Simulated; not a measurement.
# MgH (doublet): correlated methods under varied settings at distance Mg1–H2 = 5.972 Å

Aim: run MgH (doublet) at one geometry under a spread of methods and options, and see what each costs and gives.

Program: an electronic-structure code, Gaussian basis. Level of theory: the settings change from run to run. These are calculated values, not measurements.

24 further runs of the same task are left out: 8 for a known fault of the program, 15 that didn't finish, 1 set aside as unsound or not needed. Runs told in other sessions of the task aren't counted.

### 1 The geometry

The geometry derives from a PBE0/def2-TZVP stationary point (not a proven minimum). One bond is set to the value named and the two fragments are kept rigid.

2 atoms, charge 0, spin multiplicity 2.

Atoms are counted from 1 here; the program's logs count them from 0.

No contacts short enough for the rule that draws bonds.

### 2 CCSD(T) on UHF/6-31++G**

in.yaml reads:

```yaml
crystal:
  periodic: [false, false, false]
  atoms:
    - {symbol: Mg, position_ang: [0.000000, 0.000000, 0.000000]}
    - {symbol: H, position_ang: [0.000000, 0.000000, 5.972000]}
basis:
  gaussian: {orbitals: "6-31++G**"}
magnetization: {spin_polarized: true, initial_magnetization: 1}
correlation: {method: ccsd_t, electrons: all}
```

Command:

```
> dft run in.yaml --threads 1 --pin off --events-out ev --progress --plain --max-ram 2393MiB
```

Standard output (excerpt; [...] marks lines left out):

```text
Functional definition: HF
  name "HF"
  cite "Fock, Z. Phys. 61, 126 (1930) doi:10.1007/BF01340294"
  parent pbe
[...]
231 factors; integrals over basis functions are off by at most 1.1e-3 eV
[...]
mean field -5444.84938175 eV, -200.0945241279 hartree, gradient 2.1e-6 eV, S^2 0.750004; 6 other end points of the search recorded, 0 dependent functions left out
determinant -5444.84938175 eV, -200.0945241279 hartree, with singles and doubles -5445.94503056 eV, -200.1347884788 hartree
determinant -5443.04165241 eV, -200.0280912999 hartree, with singles and doubles -5443.29975588 eV, -200.0375764275 hartree
determinant -5441.74905207 eV, -199.9805891136 hartree, with singles and doubles -5443.16848550 eV, -200.0327523302 hartree
determinant -5441.74883785 eV, -199.9805812413 hartree, with singles and doubles -5443.21289757 eV, -200.0343844434 hartree
determinant -5441.73960762 eV, -199.9802420364 hartree, with singles and doubles -5443.23164656 eV, -200.0350734563 hartree
reference -5444.84938175 eV, -200.0945241279 hartree; 7, 6 occupied and 22, 23 virtual orbitals, 231 factors
second order -0.78755935 eV of doubles, -0.00000000 eV of singles
cycle   1  -1.09426930 eV  change   -1.3e-2 eV  update   9.2e-3
[...]
cycle   7  -1.09553037 eV  change   -2.5e-6 eV  update   8.8e-6
perturbative correction -0.00809155 eV, -0.0002973591 hartree
Total energy: -5445.95300367 eV, -200.1350814855 hartree
```

It took 0.91 s on 1 thread of AMD EPYC 7B13, shared host.

From the report: ⟨S²⟩ of the determinant 0.750 (pure doublet: 0.75); correlation -1.1036 eV; T1 0.007; largest double amplitude 0.08.

### 3 HF (UHF)/6-31++G**

Changes to in.yaml since step 2:

```diff
@@ -8,2 +8,4 @@
 magnetization: {spin_polarized: true, initial_magnetization: 1}
-correlation: {method: ccsd_t, electrons: all}
+hamiltonian: {xc: hf}
+scf: {lower_state_search: off}
+output: {orbitals: {seedname: orbitals}}
```

The command is unchanged.

Standard output:

```text
Functional definition: HF
  name "HF"
  cite "Fock, Z. Phys. 61, 126 (1930) doi:10.1007/BF01340294"
  parent pbe
  exchange = exact_x
  correlation = 0
these checks for a lower state are left out or cut short: stability, starts, cluster_reference, orbital_swaps, neighbouring_geometries, increment
231 factors; integrals over basis functions are off by at most 1.1e-3 eV
mean field evaluation 1: about -5444.4964 eV, gradient 3.7e0 eV
mean field evaluation 2: about -5444.4965 eV, gradient 3.7e0 eV
mean field evaluation 4: about -5444.8484 eV, gradient 1.6e-1 eV
mean field evaluation 8: about -5444.8494 eV, gradient 1.7e-3 eV
mean field -5444.84938175 eV, -200.0945241279 hartree, gradient 2.1e-6 eV, S^2 0.750004; 0 other end points of the search recorded, 0 dependent functions left out
reference -5444.84938175 eV, -200.0945241279 hartree; 7, 6 occupied and 22, 23 virtual orbitals, 231 factors
Total energy: -5444.84938175 eV, -200.0945241279 hartree
Checks for a lower state left out: stability, starts, cluster_reference, orbital_swaps, neighbouring_geometries, increment
```

Wall time 0.12 s (1 thread of AMD EPYC 7B13, shared host).

From the report: ⟨S²⟩ of the determinant 0.750 (pure doublet: 0.75).

### 4 MP2 on ROHF/def2-SVP

in.yaml reads:

```yaml
crystal:
  periodic: [false, false, false]
  atoms:
    - {symbol: Mg, position_ang: [0.000000, 0.000000, 0.000000]}
    - {symbol: H, position_ang: [0.000000, 0.000000, 5.972000]}
basis:
  gaussian: {orbitals: def2-SVP}
magnetization: {spin_polarized: false, initial_magnetization: 1}
correlation: {method: mp2, electrons: valence}
```

Same command.

Standard output:

```text
Functional definition: HF
  name "HF"
  cite "Fock, Z. Phys. 61, 126 (1930) doi:10.1007/BF01340294"
  parent pbe
  exchange = exact_x
  correlation = 0
195 factors; integrals over basis functions are off by at most 1.7e-4 eV
mean field evaluation 1: about -5442.9348 eV, gradient 4.3e0 eV
mean field evaluation 2: about -5442.9349 eV, gradient 4.3e0 eV
mean field evaluation 4: about -5442.9483 eV, gradient 3.5e0 eV
mean field evaluation 8: about -5443.2044 eV, gradient 1.6e-1 eV
mean field -5443.20493076 eV, -200.0340916685 hartree, gradient 7.6e-7 eV, S^2 0.750000; 0 other end points of the search recorded, 0 dependent functions left out
mean field evaluation 16: about -5443.1759 eV, gradient 1.3e0 eV
1 core orbitals not correlated: weight in the atoms' cores, before any rotation towards them, 1.000 or more for the frozen orbitals, at most 0.000 for the correlated occupied ones
reference -5443.20493076 eV, -200.0340916685 hartree; 6, 5 occupied and 16, 17 virtual orbitals, 195 factors
second order -0.70846530 eV of doubles, -0.00000539 eV of singles
Total energy: -5443.91340145 eV, -200.0601274863 hartree
```

Wall time 0.12 s (1 thread of AMD EPYC 7B13, shared host).

### 5 CASCI(1,2)/6-31++G**

in.yaml reads:

```yaml
crystal:
  periodic: [false, false, false]
  atoms:
    - {symbol: Mg, position_ang: [0.000000, 0.000000, 0.000000]}
    - {symbol: H, position_ang: [0.000000, 0.000000, 5.972000]}
basis:
  gaussian: {orbitals: "6-31++G**", fitting: {mean_field: def2-universal-jkfit}}
magnetization: {spin_polarized: false, initial_magnetization: 1}
correlation: {active_space: {window: {electrons: 1, orbitals: 2}, fixed_orbitals: true}}
```

The command is unchanged.

Standard output:

```text
Functional definition: HF
  name "HF"
  cite "Fock, Z. Phys. 61, 126 (1930) doi:10.1007/BF01340294"
  parent pbe
  exchange = exact_x
  correlation = 0
130 factors; integrals over basis functions are off by at most 5.4e-1 eV
mean field evaluation 1: about -5444.4218 eV, gradient 4.5e0 eV
mean field evaluation 2: about -5443.2664 eV, gradient 7.9e0 eV
mean field evaluation 4: about -5444.5926 eV, gradient 3.6e0 eV
mean field evaluation 8: about -5444.8369 eV, gradient 7.7e-1 eV
mean field -5444.84926154 eV, -200.0945197103 hartree, gradient 1.6e-6 eV, S^2 0.750000; 0 other end points of the search recorded, 0 dependent functions left out
reference -5444.84926154 eV, -200.0945197103 hartree; 7, 6 occupied and 22, 23 virtual orbitals, 130 factors
state -5444.84926154 eV, -200.0945197103 hartree
WARN: the results are in doubt because the space or a class takes a part of the degenerate orbitals at 0.5985 eV
Total energy: -5444.84926154 eV, -200.0945197103 hartree
In doubt: the space or a class takes a part of the degenerate orbitals at 0.5985 eV
```

Wall time 0.09 s (1 thread of AMD EPYC 7B13, shared host).

From the report: 1 determinant; active occupations 1.00, 0.00. With so small a space the active step adds no correlation: the energy is the mean field's. Mind the lines of doubt at the end of the log.

### 6 CCSD(T)/STO-3G

in.yaml reads:

```yaml
crystal:
  periodic: [false, false, false]
  atoms:
    - {symbol: Mg, position_ang: [0.000000, 0.000000, 0.000000]}
    - {symbol: H, position_ang: [0.000000, 0.000000, 5.972000]}
basis:
  gaussian: {orbitals: STO-3G}
magnetization: {spin_polarized: true, initial_magnetization: 1}
hamiltonian: {xc: {name: B3LYP}}
correlation: {method: ccsd_t, electrons: outside_noble_gas, diis_vectors: 4}
scf: {lower_state_search: off}
```

The command is unchanged.

Standard output (excerpt; [...] marks lines left out):

```text
Functional definition: B3LYP
  name "B3LYP"
  cite "Stephens, Devlin, Chabalowski & Frisch, J. Phys. Chem. 98, 11623 (1994) doi:10.1021/j100096a001"
  cite "Becke, Phys. Rev. A 38, 3098 (1988) doi:10.1103/PhysRevA.38.3098"
  cite "Lee, Yang & Parr, Phys. Rev. B 37, 785 (1988) doi:10.1103/PhysRevB.37.785"
  cite "Vosko, Wilk & Nusair, Can. J. Phys. 58, 1200 (1980) doi:10.1139/p80-159"
[...]
91 factors; integrals over basis functions are off by at most 5.9e-5 eV
[...]
mean field -5385.99181449 eV, -197.9315484261 hartree, gradient 4.3e-6 eV, S^2 0.750000; 0 other end points of the search recorded, 0 dependent functions left out
5 core orbitals not correlated: weight in the atoms' cores, before any rotation towards them, 1.000 or more for the frozen orbitals, at most 0.000 for the correlated occupied ones
reference -5373.48109313 eV, -197.4717878962 hartree; 2, 1 occupied and 3, 4 virtual orbitals, 91 factors
second order -0.55356778 eV of doubles, -0.00000006 eV of singles
cycle   1  -0.80209656 eV  change   -2.5e-1 eV  update   5.7e-2
[...]
cycle   7  -0.98215888 eV  change   -7.7e-7 eV  update   1.0e-7
perturbative correction -0.00000000 eV, -0.0000000000 hartree
Total energy: -5374.46325201 eV, -197.5078815693 hartree
Checks for a lower state left out: stability, starts, cluster_reference, orbital_swaps, neighbouring_geometries, increment
```

Wall time 0.27 s (1 thread of AMD EPYC 7B13, shared host).

From the report: ⟨S²⟩ of the determinant 0.750 (pure doublet: 0.75); correlation -0.9822 eV; T1 0.000; largest double amplitude 0.13. The orbitals are Kohn-Sham ones, so correlation energy and T1 don't compare with those on Hartree-Fock orbitals.

### 7 CCSDT on UHF/def2-SVP

in.yaml reads:

```yaml
crystal:
  periodic: [false, false, false]
  atoms:
    - {symbol: Mg, position_ang: [0.000000, 0.000000, 0.000000]}
    - {symbol: H, position_ang: [0.000000, 0.000000, 5.972000]}
basis:
  gaussian: {orbitals: def2-SVP}
magnetization: {spin_polarized: true, initial_magnetization: 1}
correlation: {method: ccsdt, electrons: valence, diis_vectors: 12}
scf: {omitted_lower_state_checks: [cluster_reference]}
```

Launched as before.

Standard output (excerpt; [...] marks lines left out):

```text
Functional definition: HF
  name "HF"
  cite "Fock, Z. Phys. 61, 126 (1930) doi:10.1007/BF01340294"
  parent pbe
[...]
286 factors; integrals over basis functions are off by at most 2.3e-7 eV
[...]
mean field -5443.20493825 eV, -200.0340919439 hartree, gradient 4.5e-6 eV, S^2 0.750003; 4 other end points of the search recorded, 0 dependent functions left out
1 core orbitals not correlated: weight in the atoms' cores, before any rotation towards them, 1.000 or more for the frozen orbitals, at most 0.000 for the correlated occupied ones
reference -5443.20493825 eV, -200.0340919439 hartree; 6, 5 occupied and 16, 17 virtual orbitals, 286 factors
second order -0.70846593 eV of doubles, -0.00000000 eV of singles
cycle   1  -0.88637580 eV  change   -1.8e-1 eV  update   6.3e-2
[...]
cycle  14  -1.03162313 eV  change   -4.3e-7 eV  update   2.2e-7
Total energy: -5444.23656139 eV, -200.0720033949 hartree
Checks for a lower state left out: cluster_reference
```

Wall time 1.6 s (1 thread of AMD EPYC 7B13, shared host).

From the report: ⟨S²⟩ of the determinant 0.750 (pure doublet: 0.75); correlation -1.0316 eV; T1 0.005; largest double amplitude 0.14.

### 8 FCI/6-31++G**

in.yaml reads:

```yaml
crystal:
  periodic: [false, false, false]
  atoms:
    - {symbol: Mg, position_ang: [0.000000, 0.000000, 0.000000]}
    - {symbol: H, position_ang: [0.000000, 0.000000, 5.972000]}
basis:
  gaussian: {orbitals: "6-31++G**"}
magnetization: {spin_polarized: false, initial_magnetization: 1}
correlation: {method: fci, electrons: outside_noble_gas}
output: {forces: true}
```

The command is unchanged.

Standard output (excerpt; [...] marks lines left out):

```text
Functional definition: HF
  name "HF"
  cite "Fock, Z. Phys. 61, 126 (1930) doi:10.1007/BF01340294"
  parent pbe
[...]
382 factors; integrals over basis functions are off by at most 1.5e-7 eV
[...]
mean field -5444.84937684 eV, -200.0945239472 hartree, gradient 1.8e-6 eV, S^2 0.750000; 0 other end points of the search recorded, 0 dependent functions left out
[...]
5 core orbitals not correlated: weight in the atoms' cores, before any rotation towards them, 1.000 or more for the frozen orbitals, at most 0.000 for the correlated occupied ones
reference -5444.84937684 eV, -200.0945239472 hartree; 2, 1 occupied and 22, 23 virtual orbitals, 382 factors
state -5445.76198327 eV, -200.1280616150 hartree
[...]
Total energy: -5445.76198327 eV, -200.1280616150 hartree
Atom 0 at     0.000000     0.000000     0.000000 Å, force    -0.000000    -0.000000    -0.000092 eV/Å
Atom 1 at     0.000000     0.000000     5.972000 Å, force     0.000000    -0.000000     0.000092 eV/Å
Dipole moment:    -0.000000     0.000000    -0.000141 e Å
```

It took 0.66 s on 1 thread of AMD EPYC 7B13, shared host.

From the report: 2,012 determinants, symmetry A1.

### 9 HF (UHF)/cc-pVTZ-DK

in.yaml reads:

```yaml
crystal:
  periodic: [false, false, false]
  atoms:
    - {symbol: Mg, position_ang: [0.000000, 0.000000, 0.000000]}
    - {symbol: H, position_ang: [0.000000, 0.000000, 5.972000]}
basis:
  gaussian: {orbitals: cc-pVTZ-DK}
magnetization: {spin_polarized: true, initial_magnetization: 1}
hamiltonian: {xc: hf}
output: {orbitals: {seedname: orbitals}}
```

The command is unchanged.

Standard output:

```text
Functional definition: HF
  name "HF"
  cite "Fock, Z. Phys. 61, 126 (1930) doi:10.1007/BF01340294"
  parent pbe
  exchange = exact_x
  correlation = 0
406 factors; their error is unknown
mean field evaluation 1: about -5453.0463 eV, gradient 3.5e0 eV
mean field evaluation 2: about -5453.2457 eV, gradient 1.4e0 eV
mean field evaluation 4: about -5453.2852 eV, gradient 1.4e-1 eV
mean field evaluation 8: about -5453.6920 eV, gradient 7.4e-5 eV
mean field evaluation 16: about -5448.5755 eV, gradient 7.7e0 eV
mean field evaluation 32: about -5448.5675 eV, gradient 7.7e0 eV
mean field evaluation 64: about -5448.5598 eV, gradient 7.7e0 eV
mean field -5453.69203469 eV, -200.4194856297 hartree, gradient 1.9e-5 eV, S^2 0.750003; 0 other end points of the search recorded, 0 dependent functions left out
reference -5453.69203469 eV, -200.4194856297 hartree; 7, 6 occupied and 41, 42 virtual orbitals, 406 factors
Total energy: -5453.69203469 eV, -200.4194856297 hartree
Relativity: scalar
```

Run time: 0.33 s. Hardware: 1 thread of AMD EPYC 7B13, shared host.

From the report: ⟨S²⟩ of the determinant 0.750 (pure doublet: 0.75).

### 10 CCSD(T) on UHF/def2-mTZVP

in.yaml reads:

```yaml
crystal:
  periodic: [false, false, false]
  atoms:
    - {symbol: Mg, position_ang: [0.000000, 0.000000, 0.000000]}
    - {symbol: H, position_ang: [0.000000, 0.000000, 5.972000]}
basis:
  gaussian: {orbitals: def2-mTZVP}
magnetization: {spin_polarized: true, initial_magnetization: 1}
hamiltonian: {pseudopotentials: {relativity: scalar}}
correlation: {method: ccsd_t, electrons: outside_noble_gas}
scf: {lower_state_search: full}
output: {forces: true}
```

The command is unchanged.

Standard output (excerpt; [...] marks lines left out):

```text
Functional definition: HF
  name "HF"
  cite "Fock, Z. Phys. 61, 126 (1930) doi:10.1007/BF01340294"
  parent pbe
[...]
183 factors; integrals over basis functions are off by at most 1.1e-4 eV
[...]
mean field -5452.79856815 eV, -200.3866513399 hartree, gradient 7.9e-7 eV, S^2 0.750001; 2 other end points of the search recorded, 0 dependent functions left out
5 core orbitals not correlated: weight in the atoms' cores, before any rotation towards them, 1.000 or more for the frozen orbitals, at most 0.000 for the correlated occupied ones
reference -5452.79856815 eV, -200.3866513399 hartree; 2, 1 occupied and 10, 11 virtual orbitals, 183 factors
second order -0.40725022 eV of doubles, -0.00000000 eV of singles
cycle   1  -0.55341649 eV  change   -1.5e-1 eV  update   4.9e-2
[...]
cycle   9  -0.64819165 eV  change    1.4e-6 eV  update   6.4e-7
perturbative correction -0.00000027 eV, -0.0000000100 hartree
[...]
Total energy: -5453.44676007 eV, -200.4104719536 hartree
Relativity: scalar
Atom 0 at     0.000000     0.000000     0.000000 Å, force     0.000000    -0.000000    -0.000093 eV/Å
Atom 1 at     0.000000     0.000000     5.972000 Å, force     0.000000    -0.000000     0.000093 eV/Å
Dipole moment:    -0.000000     0.000000     0.000114 e Å
```

Run time: 0.27 s. Hardware: 1 thread of AMD EPYC 7B13, shared host.

From the report: ⟨S²⟩ of the determinant 0.750 (pure doublet: 0.75); correlation -0.6482 eV; T1 0.019; largest double amplitude 0.11.

### 11 The runs in one table

 † marks a result that the program doubts.

```tsv
level	correlated	functions	energy (eV)	time
CCSD(T) on UHF/6-31++G**	all	29	-5445.9530	0.91 s
HF (UHF)/6-31++G**		29	-5444.8494	0.12 s
MP2 on ROHF/def2-SVP	valence	23	-5443.9134	0.12 s
CASCI(1,2)/6-31++G** †		29	-5444.8493	0.09 s
CCSD(T)/STO-3G (on B3LYP orbitals)	outside noble gas	10	-5374.4633	0.27 s
CCSDT on UHF/def2-SVP	valence	23	-5444.2366	1.6 s
FCI/6-31++G**	outside noble gas	29	-5445.7620	0.66 s
HF (UHF)/cc-pVTZ-DK		48	-5453.6920	0.33 s
CCSD(T) on UHF/def2-mTZVP (relativity set)	outside noble gas	17	-5453.4468	0.27 s
```

### 12 Outcome

| quantity | value |
| --- | --- |
| runs | 9 |
| quickest | CASCI(1,2)/6-31++G** †, 0.09 s |
| slowest | CCSDT on UHF/def2-SVP, 1.6 s |

In words: Total energies in different bases, with other cores or another treatment of relativity can't be set against each other. CCSDT on UHF/def2-SVP took 17 times as long as CASCI(1,2)/6-31++G** †; the jobs differ in more than the method.
